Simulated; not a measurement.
# CH2 (triplet): correlated methods under varied settings at angle H2–C1–H3 = 134.8°

What do other methods and options give for CH2 (triplet) at this geometry, and how long do they take?

Program: an electronic-structure code, Gaussian basis. Level of theory: the settings change from run to run. These are calculated values, not measurements.

15 further runs of the same task are left out: 11 that didn't finish, 4 set aside as unsound or not needed.

## 1. The geometry

The geometry derives from a PBE0/def2-TZVP stationary point (not a proven minimum). One angle is set to the value named; bond lengths are kept.

3 atoms, charge 0, spin multiplicity 3.

Atoms are counted from 1 here; the program's logs count them from 0.

Bond lengths: C1–H2 1.079 Å, C1–H3 1.079 Å. Angles: H2–C1–H3 134.8°.

Coordinates:

```csv
atom,x (Å),y (Å),z (Å)
C1,0.0000,-0.0596,0.0000
H2,0.0000,0.3549,-0.9962
H3,0.0000,0.3549,0.9962
```

## 2. CISDT/STO-3G

Contents of in.yaml:

```yaml
crystal:
  periodic: [false, false, false]
  atoms:
    - {symbol: C, position_ang: [0.000000, -0.059567, 0.000000]}
    - {symbol: H, position_ang: [0.000000, 0.354901, -0.996161]}
    - {symbol: H, position_ang: [0.000000, 0.354901, 0.996161]}
basis:
  gaussian: {orbitals: STO-3G}
magnetization: {spin_polarized: false, initial_magnetization: 2}
correlation: {active_space: {ras: {orbitals: [2, 2, 2], electrons: 6, max_holes: 3, max_particles: 3}, fixed_orbitals: true}}
scf: {lower_state_search: full}
```

Run with:

```console
dft run in.yaml --threads 1 --pin off --events-out ev --progress --plain --max-ram 2393MiB
```

Standard output:

```text
Functional definition: HF
  name "HF"
  cite "Fock, Z. Phys. 61, 126 (1930) doi:10.1007/BF01340294"
  parent pbe
  exchange = exact_x
  correlation = 0
85 factors; integrals over basis functions are off by at most 9.1e-6 eV
mean field evaluation 1: about -1045.1803 eV, gradient 7.1e0 eV
mean field evaluation 2: about -1045.1886 eV, gradient 7.0e0 eV
mean field evaluation 4: about -1045.7004 eV, gradient 3.3e-1 eV
mean field evaluation 8: about -1045.7012 eV, gradient 1.9e-5 eV
mean field evaluation 16: about -1043.7571 eV, gradient 1.8e1 eV
mean field evaluation 32: about -1045.7012 eV, gradient 2.9e-5 eV
mean field -1045.70116816 eV, -38.4288091282 hartree, gradient 8.8e-7 eV, S^2 2.000000; 4 other end points of the search recorded, 0 dependent functions left out
reference -1045.70116816 eV, -38.4288091282 hartree; 5, 3 occupied and 2, 4 virtual orbitals, 85 factors
state -1046.86762511 eV, -38.4716756304 hartree
Total energy: -1046.86762511 eV, -38.4716756304 hartree
```

Run time: 0.06 s. Hardware: 1 thread of AMD EPYC 9R45, shared host.

From the report: 98 determinants.

## 3. NEVPT2(2,3)/aug-cc-pVDZ

Contents of in.yaml:

```yaml
crystal:
  periodic: [false, false, false]
  atoms:
    - {symbol: C, position_ang: [0.000000, -0.059567, 0.000000]}
    - {symbol: H, position_ang: [0.000000, 0.354901, -0.996161]}
    - {symbol: H, position_ang: [0.000000, 0.354901, 0.996161]}
basis:
  gaussian: {orbitals: aug-cc-pVDZ}
magnetization: {spin_polarized: false, initial_magnetization: 2}
correlation: {method: sc_nevpt2, electrons: all, active_space: {window: {electrons: 2, orbitals: 3}}}
```

Launched as before.

Standard output:

```text
Functional definition: HF
  name "HF"
  cite "Fock, Z. Phys. 61, 126 (1930) doi:10.1007/BF01340294"
  parent pbe
  exchange = exact_x
  correlation = 0
406 factors; integrals over basis functions are off by at most 9.6e-4 eV
mean field evaluation 1: about -1058.4899 eV, gradient 1.0e1 eV
mean field evaluation 2: about -1058.4900 eV, gradient 1.0e1 eV
mean field evaluation 4: about -1059.1317 eV, gradient 7.5e-1 eV
mean field evaluation 8: about -1059.1418 eV, gradient 6.3e-4 eV
mean field -1059.14175274 eV, -38.9227415013 hartree, gradient 2.2e-6 eV, S^2 2.000000; 0 other end points of the search recorded, 0 dependent functions left out
reference -1059.14175274 eV, -38.9227415013 hartree; 5, 3 occupied and 36, 38 virtual orbitals, 406 factors
state -1059.14175274 eV, -38.9227415013 hartree
state -1059.14175274 eV, -38.9227415013 hartree; corrected -1061.96748041 eV, -39.0265850775 hartree
WARN: 1 active orbitals are nearly empty or full. The corrections depend on them more than the energy does, and are more stable in an active space without them
Total energy: -1061.96748041 eV, -39.0265850775 hartree
```

It took 0.18 s on 1 thread of AMD EPYC 9R45, shared host.

From the report: 4 determinants; active occupations 1.00, 1.00, 0.00. The report marks this result as in doubt.

## 4. MP2 on UHF/aug-cc-pVDZ

Contents of in.yaml:

```yaml
crystal:
  periodic: [false, false, false]
  atoms:
    - {symbol: C, position_ang: [0.000000, -0.059567, 0.000000]}
    - {symbol: H, position_ang: [0.000000, 0.354901, -0.996161]}
    - {symbol: H, position_ang: [0.000000, 0.354901, 0.996161]}
basis:
  gaussian: {orbitals: aug-cc-pVDZ}
magnetization: {spin_polarized: true, initial_magnetization: 2}
correlation: {method: mp2, electrons: outside_noble_gas}
output: {forces: true}
```

Same command.

Standard output, shortened:

```text
Functional definition: HF
  name "HF"
  cite "Fock, Z. Phys. 61, 126 (1930) doi:10.1007/BF01340294"
  parent pbe
[...]
406 factors; integrals over basis functions are off by at most 9.6e-4 eV
[...]
mean field -1059.28844258 eV, -38.9281322534 hartree, gradient 1.6e-6 eV, S^2 2.016357; 0 other end points of the search recorded, 0 dependent functions left out
1 core orbitals not correlated: weight in the atoms' cores, before any rotation towards them, 1.000 or more for the frozen orbitals, at most 0.000 for the correlated occupied ones
reference -1059.28844258 eV, -38.9281322534 hartree; 4, 2 occupied and 36, 38 virtual orbitals, 406 factors
second order -2.63865277 eV of doubles, -0.00000000 eV of singles
[...]
Total energy: -1061.92709535 eV, -39.0251009541 hartree
Atom 0 at     0.000000    -0.059567     0.000000 Å, force    -0.000000    -0.388325    -0.000000 eV/Å
Atom 1 at     0.000000     0.354901    -0.996161 Å, force     0.000000     0.194163    -0.271850 eV/Å
Atom 2 at     0.000000     0.354901     0.996161 Å, force    -0.000000     0.194163     0.271850 eV/Å
Dipole moment:    -0.000000     0.122689    -0.000000 e Å
```

It took 0.18 s on 1 thread of AMD EPYC 9R45, shared host.

From the report: ⟨S²⟩ of the determinant 2.016 (pure triplet: 2.00).

## 5. NEVPT2(6,4)/def2-SVP

Contents of in.yaml:

```yaml
crystal:
  periodic: [false, false, false]
  atoms:
    - {symbol: C, position_ang: [0.000000, -0.059567, 0.000000]}
    - {symbol: H, position_ang: [0.000000, 0.354901, -0.996161]}
    - {symbol: H, position_ang: [0.000000, 0.354901, 0.996161]}
basis:
  gaussian: {orbitals: def2-SVP}
magnetization: {spin_polarized: false, initial_magnetization: 2}
correlation: {method: sc_nevpt2, electrons: all, active_space: {window: {electrons: 6, orbitals: 4}}}
```

Same command.

Standard output:

```text
Functional definition: HF
  name "HF"
  cite "Fock, Z. Phys. 61, 126 (1930) doi:10.1007/BF01340294"
  parent pbe
  exchange = exact_x
  correlation = 0
254 factors; integrals over basis functions are off by at most 4.6e-4 eV
mean field evaluation 1: about -1057.6319 eV, gradient 9.6e0 eV
mean field evaluation 2: about -1057.6320 eV, gradient 9.6e0 eV
mean field evaluation 4: about -1058.2178 eV, gradient 5.1e-1 eV
mean field evaluation 8: about -1058.2213 eV, gradient 5.6e-4 eV
mean field -1058.22130002 eV, -38.8889154876 hartree, gradient 2.7e-6 eV, S^2 2.000000; 0 other end points of the search recorded, 0 dependent functions left out
reference -1058.22130002 eV, -38.8889154876 hartree; 5, 3 occupied and 19, 21 virtual orbitals, 254 factors
state -1058.22130002 eV, -38.8889154876 hartree
state -1058.22130002 eV, -38.8889154876 hartree; corrected -1060.62804853 eV, -38.9773618639 hartree
Total energy: -1060.62804853 eV, -38.9773618639 hartree
```

Run time: 0.09 s. Hardware: 1 thread of AMD EPYC 9R45, shared host.

From the report: 4 determinants; active occupations 2.00, 2.00, 1.00, 1.00.

## 6. CASSCF(2,5)/cc-pVDZ

in.yaml: that of step 5 with these lines changed.

```diff
@@ -7,4 +7,4 @@
 basis:
-  gaussian: {orbitals: def2-SVP}
+  gaussian: {orbitals: cc-pVDZ}
 magnetization: {spin_polarized: false, initial_magnetization: 2}
-correlation: {method: sc_nevpt2, electrons: all, active_space: {window: {electrons: 6, orbitals: 4}}}
+correlation: {active_space: {window: {electrons: 2, orbitals: 5}}}
```

The command is unchanged.

Standard output:

```text
Functional definition: HF
  name "HF"
  cite "Fock, Z. Phys. 61, 126 (1930) doi:10.1007/BF01340294"
  parent pbe
  exchange = exact_x
  correlation = 0
219 factors; integrals over basis functions are off by at most 1.4e-3 eV
mean field evaluation 1: about -1058.5167 eV, gradient 9.6e0 eV
mean field evaluation 2: about -1058.5166 eV, gradient 9.6e0 eV
mean field evaluation 4: about -1059.0975 eV, gradient 5.2e-1 eV
mean field evaluation 8: about -1059.1015 eV, gradient 4.0e-4 eV
mean field -1059.10145345 eV, -38.9212605294 hartree, gradient 1.5e-6 eV, S^2 2.000000; 0 other end points of the search recorded, 0 dependent functions left out
reference -1059.10145345 eV, -38.9212605294 hartree; 5, 3 occupied and 19, 21 virtual orbitals, 219 factors
state -1059.20702378 eV, -38.9251401675 hartree
Total energy: -1059.20702378 eV, -38.9251401675 hartree
```

Run time: 0.15 s. Hardware: 1 thread of AMD EPYC 9R45, shared host.

From the report: 25 determinants; active occupations 1.00, 1.00, 0.00, 0.00, 0.00.

## 7. BCCD(T)/def2-SVP

in.yaml: that of step 6 with these lines changed.

```diff
@@ -7,4 +7,5 @@
 basis:
-  gaussian: {orbitals: cc-pVDZ}
+  gaussian: {orbitals: def2-SVP}
 magnetization: {spin_polarized: false, initial_magnetization: 2}
-correlation: {active_space: {window: {electrons: 2, orbitals: 5}}}
+hamiltonian: {xc: {name: PBE0}}
+correlation: {method: bccd_t, electrons: valence}
```

Same command.

Standard output, shortened:

```text
Functional definition: PBE0
  name "PBE0"
  cite "Adamo & Barone, J. Chem. Phys. 110, 6158 (1999) doi:10.1063/1.478522"
  cite "Perdew, Burke & Ernzerhof, Phys. Rev. Lett. 77, 3865 (1996) doi:10.1103/PhysRevLett.77.3865"
  parent pbe
[...]
254 factors; integrals over basis functions are off by at most 4.6e-4 eV
[...]
mean field -1063.11662936 eV, -39.0688155225 hartree, gradient 2.2e-6 eV, S^2 2.000000; 0 other end points of the search recorded, 0 dependent functions left out
[...]
1 core orbitals not correlated: weight in the atoms' cores, before any rotation towards them, 1.000 or more for the frozen orbitals, at most 0.000 for the correlated occupied ones
reference -1058.16504824 eV, -38.8868482729 hartree; 4, 2 occupied and 19, 21 virtual orbitals, 254 factors
second order -2.60604684 eV of doubles, -0.11774249 eV of singles
cycle   1  -3.11714998 eV  change   -3.9e-1 eV  update   3.6e-2
[...]
cycle   9  -3.22592029 eV  change   -3.2e-6 eV  update   2.1e-6
perturbative correction -0.04918656 eV, -0.0018075727 hartree
Total energy: -1061.44015509 eV, -39.0072062298 hartree
```

It took 0.45 s on 1 thread of AMD EPYC 9R45, shared host.

From the report: correlation -3.2751 eV; largest double amplitude 0.04.

## 8. The runs in one table

Where basis and cores are those of an earlier FCI/cc-pVDZ run (-1062.3815 eV), and the state is the same kind, the miss against it is given. † marks a result that the program doubts.

```csv
level,correlated,functions,energy (eV),from FCI (meV),time
CISDT/STO-3G,outside noble gas,7,-1046.8676,,0.06 s
"NEVPT2(2,3)/aug-cc-pVDZ †",all,41,-1061.9675,,0.18 s
MP2 on UHF/aug-cc-pVDZ,outside noble gas,41,-1061.9271,,0.18 s
"NEVPT2(6,4)/def2-SVP",all,24,-1060.6280,,0.09 s
"CASSCF(2,5)/cc-pVDZ",,24,-1059.2070,3174.5,0.15 s
BCCD(T)/def2-SVP (on PBE0 orbitals),valence,24,-1061.4402,,0.45 s
```

## 9. Summary of results

```
quantity                                        value
    runs                                            6
quickest                         CISDT/STO-3G, 0.06 s
 slowest  BCCD(T)/def2-SVP (on PBE0 orbitals), 0.45 s
```

In words: Total energies in different bases, with other cores or another treatment of relativity can't be set against each other. BCCD(T)/def2-SVP (on PBE0 orbitals) took 8 times as long as CISDT/STO-3G; the jobs differ in more than the method. Hartree-Fock, CASSCF and CASCI lack dynamic correlation by design.
